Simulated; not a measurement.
# SiH₂O (triplet): PBE0, B3LYP, r2SCANh over a scan of the distance O1–H3 along a hydrogen transfer, cc-pVDZ, part 2 of 3

Gaussian basis; cc-pVDZ, all electrons in the functionals. The steps go on from the part before.

### Step 10. PBE0, 1.624 Å

in.yaml reads:

```yaml
crystal:
  periodic: [false, false, false]
  atoms:
    - {symbol: O, position_ang: [-1.109673, -0.231644, 0.000000]}
    - {symbol: H, position_ang: [-1.358982, 0.694932, 0.000000]}
    - {symbol: H, position_ang: [0.514327, -0.231644, 0.000000]}
    - {symbol: Si, position_ang: [1.954327, -0.231644, 0.000000]}
basis:
  gaussian: {orbitals: cc-pVDZ}
magnetization: {spin_polarized: true, initial_magnetization: 2}
hamiltonian: {xc: {name: PBE0}}
output: {orbitals: {seedname: orbitals}}
```

Started as:

```console
> dft run in.yaml --threads 1 --pin off --events-out ev --progress --plain --max-ram 2393MiB
```

Log (excerpt; [...] marks lines left out):

```text
Functional definition: PBE0
  name "PBE0"
  cite "Adamo & Barone, J. Chem. Phys. 110, 6158 (1999) doi:10.1063/1.478522"
  cite "Perdew, Burke & Ernzerhof, Phys. Rev. Lett. 77, 3865 (1996) doi:10.1103/PhysRevLett.77.3865"
  parent pbe
[...]
401 factors; integrals over basis functions are off by at most 1.5e-3 eV
[...]
mean field -9946.19642040 eV, -365.5159766756 hartree, gradient 1.5e-6 eV, S^2 2.009745; 3 other end points of the search recorded, 0 dependent functions left out
reference -9946.19644045 eV, -365.5159774126 hartree; 13, 11 occupied and 29, 31 virtual orbitals, 401 factors
Total energy: -9946.19644045 eV, -365.5159774126 hartree
```

Run time: 2.4 s. Hardware: 1 thread of Arm Neoverse V1, shared host.

From the report: ⟨S²⟩ of the determinant 2.010 (pure triplet: 2.00).

From 0.960 Å: +1.824 eV.

Orbitals, density, ELF and potential are computed afterwards from the orbital file.

Frontier orbitals at PBE0/cc-pVDZ (alpha spin), with the share of their density that lies nearest to each atom:

```csv
orbital,energy (eV),lies on
HOMO,-5.78,Si4 87 %; H3 12 %
LUMO,-3.48,Si4 86 %; H3 13 %
```

ELF in a plane through or near 4 of the atoms.

Ten even steps from ' ' (0.00) to '@' (0.99):
```
                                                        
                                                        
        ..::----::..                                    
      ..--++****++--..                                  
    --**##%%@@%%%%++::..      ..------..                
  ..++##@@@@@@@@%%**--::    ..--******--..              
  ::##%%@@@@@@@@%%**++++::..::**%%%%%%==::              
  --##@@@@@@@@%%######%%**::--##%%%%##++::              
..==%%@@@@@@**::..==%%@@@@==--##..::**==..              
..==%%@@@@@@::==##::##@@@@**--**::--##==::              
..--%%@@@@%%::##%%--++@@@@##::--##@@@@%%**::            
..--##@@@@@@..--++..++@@@@++....##@@@@@@##==            
  ::##%%@@@@##--..==####**--    **@@@@@@%%++            
  ::**%%@@@@@@@@%%%%##++--..    ==%%%%%%%%==            
  ..++##@@@@@@@@@@@@##++::      ..++####++..            
    --**%%@@@@@@@@@@##++::        ..::::..              
    ..--++##%%%%%%%%**++..                              
      ..::==****##**==--                                
          ..::----::....                                
                                                        
```
The map spans 9.1 Å across and 6.1 Å up, centred on the molecule. Atoms in the plane (x, y in Å): O1 (1.0, 0.4), H2 (1.5, -0.4), H3 (-0.5, 0.1), Si4 (-2.0, -0.1).

On the surface of density 0.002 e/bohr³ the electrostatic potential runs from -1.57 V near O1 to 2.71 V near Si4.

The spin density lies nearest to Si4 52 %; O1 33 %; H3 11 %.

### Step 11. B3LYP, 0.892 Å

in.yaml reads:

```yaml
crystal:
  periodic: [false, false, false]
  atoms:
    - {symbol: O, position_ang: [-0.926673, -0.231644, 0.000000]}
    - {symbol: H, position_ang: [-1.175982, 0.694932, 0.000000]}
    - {symbol: H, position_ang: [-0.034673, -0.231644, 0.000000]}
    - {symbol: Si, position_ang: [2.137327, -0.231644, 0.000000]}
basis:
  gaussian: {orbitals: cc-pVDZ}
magnetization: {spin_polarized: true, initial_magnetization: 2}
hamiltonian: {xc: {name: B3LYP}}
```

Launched as before.

Log (excerpt; [...] marks lines left out):

```text
Functional definition: B3LYP
  name "B3LYP"
  cite "Stephens, Devlin, Chabalowski & Frisch, J. Phys. Chem. 98, 11623 (1994) doi:10.1021/j100096a001"
  cite "Becke, Phys. Rev. A 38, 3098 (1988) doi:10.1103/PhysRevA.38.3098"
  cite "Lee, Yang & Parr, Phys. Rev. B 37, 785 (1988) doi:10.1103/PhysRevB.37.785"
  cite "Vosko, Wilk & Nusair, Can. J. Phys. 58, 1200 (1980) doi:10.1139/p80-159"
[...]
400 factors; integrals over basis functions are off by at most 1.5e-3 eV
[...]
mean field -9953.89249045 eV, -365.7988020335 hartree, gradient 2.4e-6 eV, S^2 2.003278; 6 other end points of the search recorded, 0 dependent functions left out
reference -9953.89266529 eV, -365.7988084586 hartree; 13, 11 occupied and 29, 31 virtual orbitals, 400 factors
Total energy: -9953.89266529 eV, -365.7988084586 hartree
```

Run time: 7 s. Hardware: 1 thread of Arm Neoverse V1, shared host.

From the report: ⟨S²⟩ of the determinant 2.003 (pure triplet: 2.00).

### Step 12. B3LYP, 0.960 Å

in.yaml reads:

```yaml
crystal:
  periodic: [false, false, false]
  atoms:
    - {symbol: O, position_ang: [-0.943555, -0.231644, 0.000000]}
    - {symbol: H, position_ang: [-1.192864, 0.694932, 0.000000]}
    - {symbol: H, position_ang: [0.015974, -0.231644, 0.000000]}
    - {symbol: Si, position_ang: [2.120445, -0.231644, 0.000000]}
basis:
  gaussian: {orbitals: cc-pVDZ}
magnetization: {spin_polarized: true, initial_magnetization: 2}
hamiltonian: {xc: {name: B3LYP}}
```

The command is unchanged.

Log (excerpt; [...] marks lines left out):

```text
Functional definition: B3LYP
  name "B3LYP"
  cite "Stephens, Devlin, Chabalowski & Frisch, J. Phys. Chem. 98, 11623 (1994) doi:10.1021/j100096a001"
  cite "Becke, Phys. Rev. A 38, 3098 (1988) doi:10.1103/PhysRevA.38.3098"
  cite "Lee, Yang & Parr, Phys. Rev. B 37, 785 (1988) doi:10.1103/PhysRevB.37.785"
  cite "Vosko, Wilk & Nusair, Can. J. Phys. 58, 1200 (1980) doi:10.1139/p80-159"
[...]
401 factors; integrals over basis functions are off by at most 1.4e-3 eV
[...]
mean field -9954.06998313 eV, -365.8053247689 hartree, gradient 4.1e-7 eV, S^2 2.003418; 6 other end points of the search recorded, 0 dependent functions left out
reference -9954.07015844 eV, -365.8053312114 hartree; 13, 11 occupied and 29, 31 virtual orbitals, 401 factors
Total energy: -9954.07015844 eV, -365.8053312114 hartree
```

It took 6.5 s on 1 thread of Arm Neoverse V1, shared host.

From the report: ⟨S²⟩ of the determinant 2.003 (pure triplet: 2.00).

### Step 13. B3LYP, 1.054 Å

in.yaml reads:

```yaml
crystal:
  periodic: [false, false, false]
  atoms:
    - {symbol: O, position_ang: [-0.967173, -0.231644, 0.000000]}
    - {symbol: H, position_ang: [-1.216482, 0.694932, 0.000000]}
    - {symbol: H, position_ang: [0.086827, -0.231644, 0.000000]}
    - {symbol: Si, position_ang: [2.096827, -0.231644, 0.000000]}
basis:
  gaussian: {orbitals: cc-pVDZ}
magnetization: {spin_polarized: true, initial_magnetization: 2}
hamiltonian: {xc: {name: B3LYP}}
```

Same command.

Log (excerpt; [...] marks lines left out):

```text
Functional definition: B3LYP
  name "B3LYP"
  cite "Stephens, Devlin, Chabalowski & Frisch, J. Phys. Chem. 98, 11623 (1994) doi:10.1021/j100096a001"
  cite "Becke, Phys. Rev. A 38, 3098 (1988) doi:10.1103/PhysRevA.38.3098"
  cite "Lee, Yang & Parr, Phys. Rev. B 37, 785 (1988) doi:10.1103/PhysRevB.37.785"
  cite "Vosko, Wilk & Nusair, Can. J. Phys. 58, 1200 (1980) doi:10.1139/p80-159"
[...]
401 factors; integrals over basis functions are off by at most 1.5e-3 eV
[...]
mean field -9953.95721527 eV, -365.8011806266 hartree, gradient 6.8e-6 eV, S^2 2.003915; 6 other end points of the search recorded, 0 dependent functions left out
reference -9953.95739143 eV, -365.8011871003 hartree; 13, 11 occupied and 29, 31 virtual orbitals, 401 factors
Total energy: -9953.95739143 eV, -365.8011871003 hartree
```

Wall time 6.5 s (1 thread of Arm Neoverse V1, shared host).

From the report: ⟨S²⟩ of the determinant 2.004 (pure triplet: 2.00).

From 0.960 Å: +0.113 eV.

### Step 14. B3LYP, 1.149 Å

in.yaml reads:

```yaml
crystal:
  periodic: [false, false, false]
  atoms:
    - {symbol: O, position_ang: [-0.990923, -0.231644, 0.000000]}
    - {symbol: H, position_ang: [-1.240232, 0.694932, 0.000000]}
    - {symbol: H, position_ang: [0.158077, -0.231644, 0.000000]}
    - {symbol: Si, position_ang: [2.073077, -0.231644, 0.000000]}
basis:
  gaussian: {orbitals: cc-pVDZ}
magnetization: {spin_polarized: true, initial_magnetization: 2}
hamiltonian: {xc: {name: B3LYP}}
```

The command is unchanged.

Log (excerpt; [...] marks lines left out):

```text
Functional definition: B3LYP
  name "B3LYP"
  cite "Stephens, Devlin, Chabalowski & Frisch, J. Phys. Chem. 98, 11623 (1994) doi:10.1021/j100096a001"
  cite "Becke, Phys. Rev. A 38, 3098 (1988) doi:10.1103/PhysRevA.38.3098"
  cite "Lee, Yang & Parr, Phys. Rev. B 37, 785 (1988) doi:10.1103/PhysRevB.37.785"
  cite "Vosko, Wilk & Nusair, Can. J. Phys. 58, 1200 (1980) doi:10.1139/p80-159"
[...]
401 factors; integrals over basis functions are off by at most 1.6e-3 eV
[...]
mean field -9953.65047892 eV, -365.7899082736 hartree, gradient 2.5e-6 eV, S^2 2.005178; 6 other end points of the search recorded, 0 dependent functions left out
reference -9953.65065608 eV, -365.7899147841 hartree; 13, 11 occupied and 29, 31 virtual orbitals, 401 factors
Total energy: -9953.65065608 eV, -365.7899147841 hartree
```

Wall time 5.5 s (1 thread of Arm Neoverse V1, shared host).

From the report: ⟨S²⟩ of the determinant 2.005 (pure triplet: 2.00).

From 0.960 Å: +0.420 eV.

### Step 15. B3LYP, 1.244 Å

in.yaml reads:

```yaml
crystal:
  periodic: [false, false, false]
  atoms:
    - {symbol: O, position_ang: [-1.014673, -0.231644, 0.000000]}
    - {symbol: H, position_ang: [-1.263982, 0.694932, 0.000000]}
    - {symbol: H, position_ang: [0.229327, -0.231644, 0.000000]}
    - {symbol: Si, position_ang: [2.049327, -0.231644, 0.000000]}
basis:
  gaussian: {orbitals: cc-pVDZ}
magnetization: {spin_polarized: true, initial_magnetization: 2}
hamiltonian: {xc: {name: B3LYP}}
```

Launched as before.

Log (excerpt; [...] marks lines left out):

```text
Functional definition: B3LYP
  name "B3LYP"
  cite "Stephens, Devlin, Chabalowski & Frisch, J. Phys. Chem. 98, 11623 (1994) doi:10.1021/j100096a001"
  cite "Becke, Phys. Rev. A 38, 3098 (1988) doi:10.1103/PhysRevA.38.3098"
  cite "Lee, Yang & Parr, Phys. Rev. B 37, 785 (1988) doi:10.1103/PhysRevB.37.785"
  cite "Vosko, Wilk & Nusair, Can. J. Phys. 58, 1200 (1980) doi:10.1139/p80-159"
[...]
404 factors; integrals over basis functions are off by at most 1.5e-3 eV
[...]
mean field -9953.30836668 eV, -365.7773358808 hartree, gradient 3.9e-6 eV, S^2 2.007555; 5 other end points of the search recorded, 0 dependent functions left out
reference -9953.30854487 eV, -365.7773424292 hartree; 13, 11 occupied and 29, 31 virtual orbitals, 404 factors
Total energy: -9953.30854487 eV, -365.7773424292 hartree
```

Wall time 4.1 s (1 thread of Arm Neoverse V1, shared host).

From the report: ⟨S²⟩ of the determinant 2.008 (pure triplet: 2.00).

From 0.960 Å: +0.762 eV.

### Step 16. B3LYP, 1.339 Å

in.yaml reads:

```yaml
crystal:
  periodic: [false, false, false]
  atoms:
    - {symbol: O, position_ang: [-1.038423, -0.231644, 0.000000]}
    - {symbol: H, position_ang: [-1.287732, 0.694932, 0.000000]}
    - {symbol: H, position_ang: [0.300577, -0.231644, 0.000000]}
    - {symbol: Si, position_ang: [2.025577, -0.231644, 0.000000]}
basis:
  gaussian: {orbitals: cc-pVDZ}
magnetization: {spin_polarized: true, initial_magnetization: 2}
hamiltonian: {xc: {name: B3LYP}}
```

The command is unchanged.

Log (excerpt; [...] marks lines left out):

```text
Functional definition: B3LYP
  name "B3LYP"
  cite "Stephens, Devlin, Chabalowski & Frisch, J. Phys. Chem. 98, 11623 (1994) doi:10.1021/j100096a001"
  cite "Becke, Phys. Rev. A 38, 3098 (1988) doi:10.1103/PhysRevA.38.3098"
  cite "Lee, Yang & Parr, Phys. Rev. B 37, 785 (1988) doi:10.1103/PhysRevB.37.785"
  cite "Vosko, Wilk & Nusair, Can. J. Phys. 58, 1200 (1980) doi:10.1139/p80-159"
[...]
402 factors; integrals over basis functions are off by at most 1.5e-3 eV
[...]
mean field -9953.01821894 eV, -365.7666731479 hartree, gradient 1.8e-6 eV, S^2 2.010060; 5 other end points of the search recorded, 0 dependent functions left out
reference -9953.01839794 eV, -365.7666797260 hartree; 13, 11 occupied and 29, 31 virtual orbitals, 402 factors
Total energy: -9953.01839794 eV, -365.7666797260 hartree
```

Run time: 3.9 s. Hardware: 1 thread of Arm Neoverse V1, shared host.

From the report: ⟨S²⟩ of the determinant 2.010 (pure triplet: 2.00).

From 0.960 Å: +1.052 eV.

### Step 17. B3LYP, 1.434 Å

in.yaml reads:

```yaml
crystal:
  periodic: [false, false, false]
  atoms:
    - {symbol: O, position_ang: [-1.062173, -0.231644, 0.000000]}
    - {symbol: H, position_ang: [-1.311482, 0.694932, 0.000000]}
    - {symbol: H, position_ang: [0.371827, -0.231644, 0.000000]}
    - {symbol: Si, position_ang: [2.001827, -0.231644, 0.000000]}
basis:
  gaussian: {orbitals: cc-pVDZ}
magnetization: {spin_polarized: true, initial_magnetization: 2}
hamiltonian: {xc: {name: B3LYP}}
```

The command is unchanged.

Log (excerpt; [...] marks lines left out):

```text
Functional definition: B3LYP
  name "B3LYP"
  cite "Stephens, Devlin, Chabalowski & Frisch, J. Phys. Chem. 98, 11623 (1994) doi:10.1021/j100096a001"
  cite "Becke, Phys. Rev. A 38, 3098 (1988) doi:10.1103/PhysRevA.38.3098"
  cite "Lee, Yang & Parr, Phys. Rev. B 37, 785 (1988) doi:10.1103/PhysRevB.37.785"
  cite "Vosko, Wilk & Nusair, Can. J. Phys. 58, 1200 (1980) doi:10.1139/p80-159"
[...]
402 factors; integrals over basis functions are off by at most 1.5e-3 eV
[...]
mean field -9952.80196404 eV, -365.7587259271 hartree, gradient 2.8e-6 eV, S^2 2.010614; 7 other end points of the search recorded, 0 dependent functions left out
reference -9952.80214335 eV, -365.7587325164 hartree; 13, 11 occupied and 29, 31 virtual orbitals, 402 factors
Total energy: -9952.80214335 eV, -365.7587325164 hartree
```

Wall time 4 s (1 thread of Arm Neoverse V1, shared host).

From the report: ⟨S²⟩ of the determinant 2.011 (pure triplet: 2.00).

From 0.960 Å: +1.268 eV.

### Step 18. B3LYP, 1.529 Å

in.yaml reads:

```yaml
crystal:
  periodic: [false, false, false]
  atoms:
    - {symbol: O, position_ang: [-1.085923, -0.231644, 0.000000]}
    - {symbol: H, position_ang: [-1.335232, 0.694932, 0.000000]}
    - {symbol: H, position_ang: [0.443077, -0.231644, 0.000000]}
    - {symbol: Si, position_ang: [1.978077, -0.231644, 0.000000]}
basis:
  gaussian: {orbitals: cc-pVDZ}
magnetization: {spin_polarized: true, initial_magnetization: 2}
hamiltonian: {xc: {name: B3LYP}}
```

Same command.

Log (excerpt; [...] marks lines left out):

```text
Functional definition: B3LYP
  name "B3LYP"
  cite "Stephens, Devlin, Chabalowski & Frisch, J. Phys. Chem. 98, 11623 (1994) doi:10.1021/j100096a001"
  cite "Becke, Phys. Rev. A 38, 3098 (1988) doi:10.1103/PhysRevA.38.3098"
  cite "Lee, Yang & Parr, Phys. Rev. B 37, 785 (1988) doi:10.1103/PhysRevB.37.785"
  cite "Vosko, Wilk & Nusair, Can. J. Phys. 58, 1200 (1980) doi:10.1139/p80-159"
[...]
401 factors; integrals over basis functions are off by at most 1.5e-3 eV
[...]
mean field -9952.62008398 eV, -365.7520419583 hartree, gradient 7.4e-6 eV, S^2 2.009201; 6 other end points of the search recorded, 0 dependent functions left out
reference -9952.62026303 eV, -365.7520485382 hartree; 13, 11 occupied and 29, 31 virtual orbitals, 401 factors
Total energy: -9952.62026303 eV, -365.7520485382 hartree
```

It took 3.9 s on 1 thread of Arm Neoverse V1, shared host.

From the report: ⟨S²⟩ of the determinant 2.009 (pure triplet: 2.00).

From 0.960 Å: +1.450 eV.

[end of part 2 of 3]
